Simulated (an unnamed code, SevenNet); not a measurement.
## 1T (CdI2-type) HfSe2: properties by level of theory

Reference values: lattice constant a 3.748 Å (measured, temperature not stated, no zero-point or thermal correction; as tabulated in Björkman (2014), arXiv:1406.2436); lattice parameter c 6.153 Å (measured, temperature not stated, zero-point anharmonic expansion removed (computed with revB86b-DF2); no thermal correction; as tabulated in Björkman (2014), arXiv:1406.2436).

```tsv
level (code)	lattice constant a (Å)	lattice parameter c (Å)
SevenNet-l3i5	3.771	6.769
PBEsol+SOC (unnamed code)	3.701	6.202
PBEsol-D3(BJ) (unnamed code)	3.647	5.873
```

Differences from the reference values (errors of the level alone only where the reference is corrected to a static lattice):

```
level          lattice constant a (%)  lattice parameter c (%)
-------------  ----------------------  -----------------------
SevenNet-l3i5                   +0.61                    +10.0
PBEsol+SOC                      -1.25                    +0.80
PBEsol-D3(BJ)                   -2.69                    -4.55
```

Nearest: lattice constant a, not ranked (reference at room or unstated temperature); lattice parameter c, not ranked (reference at room or unstated temperature). Values with a doubt, or to which a potential was fitted, aren't ranked.

Machine-learned potentials (SevenNet-l3i5) are trained on DFT data: a solid inside that data is no test of them.

Caveats: the cell comes from a level without a dispersion term, which matters for the spacing of layers, chains or molecules (PBEsol+SOC); the potential was trained on PBE and PBE+U data, which lack a dispersion term too, so its layer spacing, and with it c, can come out too long (SevenNet-l3i5). The unnamed code's density-functional and Hartree–Fock values are scalar-relativistic unless marked +SOC, with PAW data made under PBE.

Differences are worked out from the printed values.

The computed numbers hold no vibrational or temperature effects.

The unnamed code is a quantum-chemistry and plane-wave program.
